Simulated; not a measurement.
# NaO+ (triplet): one geometry, many settings at distance O1–Na2 = 6.835 Å

What do other methods and options give for NaO+ (triplet) at this geometry, and how long do they take?

The runs use an electronic-structure code, Gaussian basis; the settings change from run to run.

79 further runs of the same task are left out: 65 for a known fault of the program, 11 that didn't finish, 3 set aside as unsound or not needed. Runs told in other sessions of the task aren't counted.

### Step 1. The system

The geometry derives from a PBE0/def2-TZVP stationary point (not a proven minimum). One bond is set to the value named and the two fragments are kept rigid.

2 atoms, charge 1, spin multiplicity 3.

Atoms are counted from 1 here; the program's logs count them from 0.

No contacts short enough for the rule that draws bonds.

As a file:

```csv
atom,x (Å),y (Å),z (Å)
O1,0.0000,0.0000,0.0000
Na2,0.0000,0.0000,6.8350
```

### Step 2. MP2 on UHF/cc-pVDZ

Input file in.yaml:

```yaml
crystal:
  periodic: [false, false, false]
  atoms:
    - {symbol: O, position_ang: [0.000000, 0.000000, 0.000000]}
    - {symbol: Na, position_ang: [0.000000, 0.000000, 6.835000]}
basis:
  gaussian: {orbitals: cc-pVDZ}
total_charge: 1
magnetization: {spin_polarized: true, initial_magnetization: 2}
correlation: {method: mp2, electrons: outside_noble_gas}
```

Run with:

```
$ dft run in.yaml --threads 1 --pin off --events-out ev --progress --plain --max-ram 2393MiB
```

The log of the run:

```text
Functional definition: HF
  name "HF"
  cite "Fock, Z. Phys. 61, 126 (1930) doi:10.1007/BF01340294"
  parent pbe
  exchange = exact_x
  correlation = 0
294 factors; integrals over basis functions are off by at most 2.2e-4 eV
mean field evaluation 1: about -6433.0054 eV, gradient 2.0e1 eV
mean field evaluation 2: about -6433.0064 eV, gradient 2.0e1 eV
mean field evaluation 4: about -6434.4878 eV, gradient 5.5e-1 eV
mean field evaluation 8: about -6434.4893 eV, gradient 2.5e-4 eV
mean field evaluation 16: about -6434.4896 eV, gradient 2.1e-1 eV
mean field evaluation 32: about -6434.4144 eV, gradient 5.4e0 eV
mean field -6434.50851275 eV, -236.4638263772 hartree, gradient 8.6e-7 eV, S^2 2.004453; 5 other end points of the search recorded, 0 dependent functions left out
6 core orbitals not correlated: weight in the atoms' cores, before any rotation towards them, 1.000 or more for the frozen orbitals, at most 0.000 for the correlated occupied ones
reference -6434.50851275 eV, -236.4638263772 hartree; 4, 2 occupied and 22, 24 virtual orbitals, 294 factors
second order -2.77593682 eV of doubles, -0.00000000 eV of singles
Total energy: -6437.28444957 eV, -236.5658401736 hartree
```

Run time: 0.3 s. Hardware: 1 thread of Intel Xeon at 2.60GHz, shared host.

From the report: ⟨S²⟩ of the determinant 2.004 (pure triplet: 2.00).

### Step 3. BCCD(T) on UHF/def2-SVP

Input file in.yaml:

```yaml
crystal:
  periodic: [false, false, false]
  atoms:
    - {symbol: O, position_ang: [0.000000, 0.000000, 0.000000]}
    - {symbol: Na, position_ang: [0.000000, 0.000000, 6.835000]}
basis:
  gaussian: {orbitals: def2-SVP}
total_charge: 1
magnetization: {spin_polarized: true, initial_magnetization: 2}
hamiltonian: {pseudopotentials: {relativity: scalar}}
correlation: {method: bccd_t, electrons: all}
scf: {omitted_lower_state_checks: [cluster_reference]}
```

The command is unchanged.

The log of the run, cut to the lines that bear on the results:

```text
Functional definition: HF
  name "HF"
  cite "Fock, Z. Phys. 61, 126 (1930) doi:10.1007/BF01340294"
  parent pbe
[...]
261 factors; integrals over basis functions are off by at most 9.0e-5 eV
[...]
mean field -6437.56232296 eV, -236.5760518323 hartree, gradient 2.8e-9 eV, S^2 2.005282; 7 other end points of the search recorded, 0 dependent functions left out
reference -6437.56232296 eV, -236.5760518323 hartree; 10, 8 occupied and 19, 21 virtual orbitals, 261 factors
second order -2.81805247 eV of doubles, -0.00000000 eV of singles
cycle   1  -3.14688657 eV  change   -3.3e-1 eV  update   2.4e-2
[...]
cycle   8  -3.22616143 eV  change   -1.7e-6 eV  update   1.4e-5
perturbative correction -0.02426712 eV, -0.0008918001 hartree
Total energy: -6440.81275150 eV, -236.6955028781 hartree
Relativity: scalar
Checks for a lower state left out: cluster_reference
```

It took 0.96 s on 1 thread of Intel Xeon at 2.60GHz, shared host.

From the report: ⟨S²⟩ of the determinant 2.005 (pure triplet: 2.00); correlation -3.2504 eV; largest double amplitude 0.05.

### Step 4. BCCD(T) on ROHF/cc-pVDZ

Input file in.yaml:

```yaml
crystal:
  periodic: [false, false, false]
  atoms:
    - {symbol: O, position_ang: [0.000000, 0.000000, 0.000000]}
    - {symbol: Na, position_ang: [0.000000, 0.000000, 6.835000]}
basis:
  gaussian: {orbitals: cc-pVDZ}
total_charge: 1
magnetization: {spin_polarized: false, initial_magnetization: 2}
correlation: {method: bccd_t, electrons: valence}
output: {forces: true}
```

The command is unchanged.

The log of the run, cut to the lines that bear on the results:

```text
Functional definition: HF
  name "HF"
  cite "Fock, Z. Phys. 61, 126 (1930) doi:10.1007/BF01340294"
  parent pbe
[...]
294 factors; integrals over basis functions are off by at most 2.2e-4 eV
[...]
mean field -6434.38130132 eV, -236.4591514431 hartree, gradient 5.6e-9 eV, S^2 2.000000; 8 other end points of the search recorded, 0 dependent functions left out
[...]
determinant -6434.38130132 eV, -236.4591514431 hartree, with singles and doubles -6437.70062785 eV, -236.5811344433 hartree
determinant -6434.36262442 eV, -236.4584650799 hartree, with singles and doubles -6437.68076150 eV, -236.5804043686 hartree
determinant -6434.38130132 eV, -236.4591514431 hartree, with singles and doubles -6437.71436201 eV, -236.5816391644 hartree
determinant -6434.36262442 eV, -236.4584650799 hartree, with singles and doubles -6437.69422451 eV, -236.5808991250 hartree
2 core orbitals not correlated: weight in the atoms' cores, before any rotation towards them, 1.000 or more for the frozen orbitals, at most 0.000 for the correlated occupied ones
reference -6434.38130132 eV, -236.4591514431 hartree; 8, 6 occupied and 22, 24 virtual orbitals, 294 factors
second order -2.83394232 eV of doubles, -0.09153041 eV of singles
cycle   1  -3.33356737 eV  change   -5.1e-4 eV  update   1.4e-3
[...]
cycle  14  -3.33308158 eV  change   -1.4e-8 eV  update   5.8e-9
perturbative correction -0.02164268 eV, -0.0007953539 hartree
[...]
Total energy: -6437.73602557 eV, -236.5824352856 hartree
Atom 0 at     0.000000     0.000000     0.000000 Å, force     0.000000    -0.000000     0.012126 eV/Å
Atom 1 at     0.000000     0.000000     6.835000 Å, force     0.000000     0.000000    -0.012126 eV/Å
Dipole moment:    -0.000000     0.000000     2.869512 e Å
```

It took 3.9 s on 1 thread of Intel Xeon at 2.60GHz, shared host.

From the report: correlation -3.3547 eV; largest double amplitude 0.05.

### Step 5. CCSDT/cc-pVDZ

Edit in.yaml of step 4 so:

```diff
@@ -9,3 +9,4 @@
 magnetization: {spin_polarized: false, initial_magnetization: 2}
-correlation: {method: bccd_t, electrons: valence}
+hamiltonian: {xc: {name: B3LYP}}
+correlation: {method: ccsdt, electrons: outside_noble_gas}
 output: {forces: true}
```

Launched as before.

The log of the run, cut to the lines that bear on the results:

```text
Functional definition: B3LYP
  name "B3LYP"
  cite "Stephens, Devlin, Chabalowski & Frisch, J. Phys. Chem. 98, 11623 (1994) doi:10.1021/j100096a001"
  cite "Becke, Phys. Rev. A 38, 3098 (1988) doi:10.1103/PhysRevA.38.3098"
  cite "Lee, Yang & Parr, Phys. Rev. B 37, 785 (1988) doi:10.1103/PhysRevB.37.785"
  cite "Vosko, Wilk & Nusair, Can. J. Phys. 58, 1200 (1980) doi:10.1139/p80-159"
[...]
487 factors; integrals over basis functions are off by at most 9.7e-8 eV
[...]
mean field -6453.44035927 eV, -237.1595589043 hartree, gradient 4.1e-9 eV, S^2 2.000000; 4 other end points of the search recorded, 0 dependent functions left out
[...]
6 core orbitals not correlated: weight in the atoms' cores, before any rotation towards them, 1.000 or more for the frozen orbitals, at most 0.000 for the correlated occupied ones
reference -6434.33159686 eV, -236.4573248381 hartree; 4, 2 occupied and 22, 24 virtual orbitals, 487 factors
second order -2.81427576 eV of doubles, -0.10320291 eV of singles
cycle   1  -3.25222573 eV  change   -3.3e-1 eV  update   2.5e-2
[...]
cycle  31  -3.34865010 eV  change   9.7e-10 eV  update   3.5e-9
[...]
Total energy: -6437.68024696 eV, -236.5803854594 hartree
Atom 0 at     0.000000     0.000000     0.000000 Å, force     0.000000    -0.000000     0.012153 eV/Å
Atom 1 at     0.000000     0.000000     6.835000 Å, force    -0.000000     0.000000    -0.012153 eV/Å
Dipole moment:     0.000000     0.000000     2.869425 e Å
```

Run time: 23 s. Hardware: 1 thread of Intel Xeon at 2.60GHz, shared host.

From the report: correlation -3.3487 eV; T1 0.012; largest double amplitude 0.05. The orbitals are Kohn-Sham ones, so correlation energy and T1 don't compare with those on Hartree-Fock orbitals.

### Step 6. All runs side by side

Where basis and cores are those of an earlier FCI/cc-pVDZ run (-6437.7184 eV), and the records show the same count of frozen orbitals and kind of state, the miss against it is given; a blank cell means that this couldn't be shown.

| level | correlated | functions | energy (eV) | from FCI (meV) | time |
| --- | --- | --- | --- | --- | --- |
| MP2 on UHF/cc-pVDZ | outside noble gas | 32 | -6437.2844 | 434.0 | 0.3 s |
| BCCD(T) on UHF/def2-SVP (relativity set) | all | 29 | -6440.8128 |  | 0.96 s |
| BCCD(T) on ROHF/cc-pVDZ | valence | 32 | -6437.7360 |  | 3.9 s |
| CCSDT/cc-pVDZ (on B3LYP orbitals) | outside noble gas | 32 | -6437.6802 | 38.2 | 23 s |

### Step 7. What came out

```
quantity                                    value
    runs                                        4
quickest                MP2 on UHF/cc-pVDZ, 0.3 s
 slowest  CCSDT/cc-pVDZ (on B3LYP orbitals), 23 s
```

In words: Total energies in different bases, with other cores or another treatment of relativity can't be set against each other. CCSDT/cc-pVDZ (on B3LYP orbitals) took 77 times as long as MP2 on UHF/cc-pVDZ; the jobs differ in more than the method. Among the correlated runs with a miss given, it spans +38 to +434 meV. Cores frozen from Kohn-Sham orbitals shift the total energy.
